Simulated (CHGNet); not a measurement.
## 1T (CdI2-type) ZrSe2

Method: the machine-learned potential CHGNet-r²SCAN (trained on r²SCAN data).

Cell: relaxed at this level.

```json
{
  "lattice_parameter_a": "3.841 Å",
  "lattice_parameter_c": "6.510 Å"
}
```

Measured, for comparison: lattice constant a 3.77 Å (temperature not stated, not corrected to a static lattice; as tabulated in Björkman (2014), arXiv:1406.2436); lattice parameter c 6.122 Å (temperature not stated, zero-point anharmonic expansion removed (computed with revB86b-DF2); no thermal correction; as tabulated in Björkman (2014), arXiv:1406.2436). Computed (rounded) less measured: lattice constant a +1.9 %, lattice parameter c +6.3 %.

A machine-learned potential is trained on density-functional data: it inherits that level's misses and adds fitting errors of its own.

Note: this model's volume lies 10 % above that of the starting cell (a measured, published or database cell).
